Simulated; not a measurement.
According to HSE06 (plane waves, PAW), SrTiO$_{3}$ in the cubic perovskite structure (Pm-3m) relaxes to a = 3.895 Å. Sr has 12 nearest neighbours from 2.75 Å (cuboctahedral); Ti has 6 nearest neighbours from 1.95 Å (octahedral).

It is gapped at this level: 3.36 eV (indirect). The valence maximum lies at R and the conduction minimum at Γ. Gap from HSE06 with spin–orbit coupling: 3.33 eV (at the special points and the edges found without it).

An equation-of-state fit gives a bulk modulus of 194 GPa. Bader charges are Sr +1.64, Ti +2.42, O -1.35 e.

Measured, for comparison: gap (eV) 3.59 [indirect; static lattice; as given in Anna Miglio, Véronique Brousseau-Couture, Emile Godbout et al., npj Computational Materials (2020), arXiv:2011.12765] against 3.36 (3.33 with spin–orbit coupling); a (Å) 3.890 [0 K or low temperature; 0 K; as given in D. I. Bilc, R. Orlando, R. Shaltaf et al., Physical Review B (2008), arXiv:0805.0753] against 3.895. The calculation is for a static lattice.

The cell was relaxed with HSE06 under the symmetry of its start. The run is not spin-polarised. The hybrid was solved on a coarse mesh, the path and, where they were found, the r²SCAN edge points; its band edges are the extreme levels among these. Scalar-relativistic: spin–orbit coupling is off unless named, which matters more the heavier the elements.

Potentials: the earlier of the program's two PAW sets. The files were generated under PBE; for other functionals the program regenerates the frozen cores, and for LDA and PBEsol the local potential too.
